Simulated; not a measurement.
# AlSiH₅ (singlet): correlated methods under varied settings at distance Al1–H4 along a hydrogen transfer = 1.970 Å

Aim: run AlSiH₅ (singlet) at one geometry under a spread of methods and options, and see what each costs and gives.

Program: an electronic-structure code, Gaussian basis. Level of theory: the settings change from run to run. These are calculated values, not measurements.

7 further runs of the same task are left out: 1 for a known fault of the program, 6 that didn't finish.

**1. What is computed**

The geometry derives from fragments relaxed apart (PBE0/def2-TZVP) and kept rigid, so it is no stationary point. A hydrogen atom is moved between rigid fragments.

7 atoms, charge 0, spin multiplicity 1.

Atoms are counted from 1 here; the program's logs count them from 0.

Bond lengths: Al1–H2 1.586 Å, Al1–H3 1.586 Å, Al1–H4 1.970 Å, Si5–H6 1.526 Å, Si5–H7 1.526 Å. Angles: H2–Al1–H3 120.0°, H2–Al1–H4 120.0°, H3–Al1–H4 120.0°, H6–Si5–H7 91.2°.

**2. CCSD(T)/def2-SVP**

Contents of in.yaml:

```yaml
crystal:
  periodic: [false, false, false]
  atoms:
    - {symbol: Al, position_ang: [-1.991106, 0.029322, 0.000000]}
    - {symbol: H, position_ang: [-2.784030, 1.402706, 0.000000]}
    - {symbol: H, position_ang: [-2.784030, -1.344062, 0.000000]}
    - {symbol: H, position_ang: [-0.021106, 0.029322, 0.000000]}
    - {symbol: Si, position_ang: [1.930894, 0.029322, 0.000000]}
    - {symbol: H, position_ang: [2.543074, -0.844962, 1.090012]}
    - {symbol: H, position_ang: [2.543074, -0.844962, -1.090012]}
basis:
  gaussian: {orbitals: def2-SVP}
magnetization: {spin_polarized: false}
hamiltonian: {xc: {name: B3LYP}, pseudopotentials: {relativity: scalar}}
correlation: {method: ccsd_t, electrons: valence}
```

Run with:

```sh
$ dft run in.yaml --threads 1 --pin off --events-out ev --progress --plain --max-ram 2393MiB
```

Standard output, cut to the lines that bear on the results:

```text
Functional definition: B3LYP
  name "B3LYP"
  cite "Stephens, Devlin, Chabalowski & Frisch, J. Phys. Chem. 98, 11623 (1994) doi:10.1021/j100096a001"
  cite "Becke, Phys. Rev. A 38, 3098 (1988) doi:10.1103/PhysRevA.38.3098"
  cite "Lee, Yang & Parr, Phys. Rev. B 37, 785 (1988) doi:10.1103/PhysRevB.37.785"
  cite "Vosko, Wilk & Nusair, Can. J. Phys. 58, 1200 (1980) doi:10.1139/p80-159"
[...]
585 factors; integrals over basis functions are off by at most 1.7e-3 eV
[...]
mean field -14574.71483152 eV, -535.6108909619 hartree, gradient 3.5e-6 eV, S^2 0.000000; 0 other end points of the search recorded, 0 dependent functions left out
10 core orbitals not correlated: weight in the atoms' cores, before any rotation towards them, 1.000 or more for the frozen orbitals, at most 0.000 for the correlated occupied ones
reference -14541.06803473 eV, -534.3743939865 hartree; 6, 6 occupied and 45, 45 virtual orbitals, 585 factors
second order -4.99189498 eV of doubles, -0.25142272 eV of singles
cycle   1  -6.02519774 eV  change   -7.9e-1 eV  update   7.6e-2
[...]
cycle  13  -6.37765247 eV  change   -8.7e-6 eV  update   4.2e-6
perturbative correction -0.16245293 eV, -0.0059700350 hartree
Total energy: -14547.60814013 eV, -534.6147384267 hartree
Relativity: scalar
```

It took 1.3 s on 1 thread of AMD EPYC 9B14, shared host.

From the report: correlation -6.5401 eV; T1 0.020; largest double amplitude 0.12. The orbitals are Kohn-Sham ones, so correlation energy and T1 don't compare with those on Hartree-Fock orbitals.

**3. CASSCF(2,2)/6-31G***

Changes to in.yaml since step 2:

```diff
@@ -11,5 +11,3 @@
 basis:
-  gaussian: {orbitals: def2-SVP}
-magnetization: {spin_polarized: false}
-hamiltonian: {xc: {name: B3LYP}, pseudopotentials: {relativity: scalar}}
-correlation: {method: ccsd_t, electrons: valence}
+  gaussian: {orbitals: "6-31G*", point_charges: [{charge: -0.50, position_ang: [6.171, 0.976, -0.188]}]}
+correlation: {active_space: {window: {electrons: 2, orbitals: 2}}}
```

Same command.

Standard output:

```text
Functional definition: HF
  name "HF"
  cite "Fock, Z. Phys. 61, 126 (1930) doi:10.1007/BF01340294"
  parent pbe
  exchange = exact_x
  correlation = 0
490 factors; integrals over basis functions are off by at most 6.0e-4 eV
mean field evaluation 1: about -14518.5743 eV, gradient 1.1e1 eV
mean field evaluation 2: about -14518.5806 eV, gradient 1.1e1 eV
mean field evaluation 4: about -14519.5233 eV, gradient 9.3e-1 eV
mean field evaluation 8: about -14519.5320 eV, gradient 1.0e-3 eV
mean field -14519.53201865 eV, -533.5829599932 hartree, gradient 3.0e-6 eV, S^2 0.000000; 0 other end points of the search recorded, 0 dependent functions left out
reference -14519.53201865 eV, -533.5829599932 hartree; 16, 16 occupied and 32, 32 virtual orbitals, 490 factors
state -14519.96566512 eV, -533.5988962071 hartree
Total energy: -14519.96566512 eV, -533.5988962071 hartree
```

Run time: 0.57 s. Hardware: 1 thread of AMD EPYC 9B14, shared host.

From the report: 4 determinants; active occupations 1.97, 0.03.

**4. CCSD(T) on UHF/def2-mTZVP**

Changes to in.yaml since step 3:

```diff
@@ -11,3 +11,4 @@
 basis:
-  gaussian: {orbitals: "6-31G*", point_charges: [{charge: -0.50, position_ang: [6.171, 0.976, -0.188]}]}
-correlation: {active_space: {window: {electrons: 2, orbitals: 2}}}
+  gaussian: {orbitals: def2-mTZVP, point_charges: [{charge: 1.00, position_ang: [7.448, 0.687, 0.928]}]}
+magnetization: {spin_polarized: true, initial_magnetization: 0}
+correlation: {method: ccsd_t, electrons: outside_noble_gas}
```

Same command.

Standard output, cut to the lines that bear on the results:

```text
Functional definition: HF
  name "HF"
  cite "Fock, Z. Phys. 61, 126 (1930) doi:10.1007/BF01340294"
  parent pbe
[...]
558 factors; integrals over basis functions are off by at most 6.3e-4 eV
[...]
mean field -14520.71157276 eV, -533.6263078072 hartree, gradient 1.9e-6 eV, S^2 0.297277; 7 other end points of the search recorded, 0 dependent functions left out
determinant -14520.71157276 eV, -533.6263078072 hartree, with singles and doubles -14525.25556323 eV, -533.7932963770 hartree
determinant -14519.24338233 eV, -533.5723528039 hartree, with singles and doubles -14523.73616230 eV, -533.7374594224 hartree
determinant -14518.19884860 eV, -533.5339668974 hartree, with singles and doubles -14522.58574764 eV, -533.6951824638 hartree
determinant -14518.17694363 eV, -533.5331619046 hartree, with singles and doubles -14522.63609680 eV, -533.6970327610 hartree
determinant -14520.67605396 eV, -533.6250025153 hartree, with singles and doubles -14525.29034952 eV, -533.7945747495 hartree
determinant -14520.71157276 eV, -533.6263078072 hartree, with singles and doubles -14525.27460572 eV, -533.7939961755 hartree
determinant -14520.67605396 eV, -533.6250025153 hartree, with singles and doubles -14525.28817307 eV, -533.7944947663 hartree
[...]
10 core orbitals not correlated: weight in the atoms' cores, before any rotation towards them, 1.000 or more for the frozen orbitals, at most 0.000 for the correlated occupied ones
reference -14520.67605396 eV, -533.6250025153 hartree; 6, 6 occupied and 43, 43 virtual orbitals, 558 factors
second order -3.47271710 eV of doubles, -0.00000000 eV of singles
cycle   1  -4.61211950 eV  change   -4.0e-7 eV  update   5.8e-6
perturbative correction -0.12093490 eV, -0.0044442756 hartree
Total energy: -14525.40910836 eV, -533.7989390564 hartree
```

It took 6 s on 1 thread of AMD EPYC 9B14, shared host.

From the report: ⟨S²⟩ of the determinant 0.000 (pure singlet: 0.00); correlation -4.7331 eV; T1 0.019; largest double amplitude 0.10.

**5. CCSD on UHF/cc-pVDZ**

Changes to in.yaml since step 4:

```diff
@@ -11,4 +11,5 @@
 basis:
-  gaussian: {orbitals: def2-mTZVP, point_charges: [{charge: 1.00, position_ang: [7.448, 0.687, 0.928]}]}
+  gaussian: {orbitals: cc-pVDZ}
 magnetization: {spin_polarized: true, initial_magnetization: 0}
-correlation: {method: ccsd_t, electrons: outside_noble_gas}
+correlation: {method: ccsd, electrons: outside_noble_gas}
+accuracy: high
```

Launched as before.

Standard output, cut to the lines that bear on the results:

```text
Functional definition: HF
  name "HF"
  cite "Fock, Z. Phys. 61, 126 (1930) doi:10.1007/BF01340294"
  parent pbe
[...]
1328 factors; integrals over basis functions are off by at most 3.7e-9 eV
[...]
mean field -14520.61792688 eV, -533.6228663844 hartree, gradient 2.0e-8 eV, S^2 0.443006; 6 other end points of the search recorded, 0 dependent functions left out
determinant -14520.61792688 eV, -533.6228663844 hartree, with singles and doubles -14526.63025802 eV, -533.8438154787 hartree
determinant -14519.06231021 eV, -533.5656985263 hartree, with singles and doubles -14525.06411692 eV, -533.7862608548 hartree
determinant -14518.66721113 eV, -533.5511789029 hartree, with singles and doubles -14524.40495692 eV, -533.7620371716 hartree
determinant -14520.52559265 eV, -533.6194731643 hartree, with singles and doubles -14526.68999218 eV, -533.8460106683 hartree
10 core orbitals not correlated: weight in the atoms' cores, before any rotation towards them, 1.000 or more for the frozen orbitals, at most 0.000 for the correlated occupied ones
reference -14520.61792688 eV, -533.6228663844 hartree; 6, 6 occupied and 45, 45 virtual orbitals, 1328 factors
second order -4.52852871 eV of doubles, -0.00000000 eV of singles
cycle   1  -6.01468082 eV  change   -2.3e-3 eV  update   8.4e-3
[...]
cycle  31  -6.04288378 eV  change   6.2e-10 eV  update  1.9e-10
Total energy: -14526.66081066 eV, -533.8449382675 hartree
```

Run time: 10 s. Hardware: 1 thread of AMD EPYC 9B14, shared host; peak memory 0.29 GiB.

From the report: ⟨S²⟩ of the determinant 0.443 (pure singlet: 0.00); correlation -6.0429 eV; T1 0.070; largest double amplitude 0.12.

**6. All runs side by side**

Where basis and cores are those of an earlier RCCSDT(Q)/cc-pVDZ run (-14526.8855 eV), and the state is the same kind, the miss against it is given.

```tsv
level	correlated	functions	energy (eV)	from RCCSDT(Q) (meV)	time
CCSD(T)/def2-SVP (on B3LYP orbitals, relativity set)	valence	61	-14547.6081		1.3 s
CASSCF(2,2)/6-31G* (beside a point charge)		48	-14519.9657		0.57 s
CCSD(T) on UHF/def2-mTZVP (beside a point charge)	outside noble gas	59	-14525.4091		6 s
CCSD on UHF/cc-pVDZ	outside noble gas	61	-14526.6608	224.7	10 s
```

**7. Summary of results**

| quantity | value |
| --- | --- |
| runs | 4 |
| quickest | CASSCF(2,2)/6-31G* (beside a point charge), 0.57 s |
| slowest | CCSD on UHF/cc-pVDZ, 10 s |

What this shows: Total energies in different bases, with other cores or another treatment of relativity can't be set against each other. CCSD on UHF/cc-pVDZ took 18 times as long as CASSCF(2,2)/6-31G* (beside a point charge); the jobs differ in more than the method.
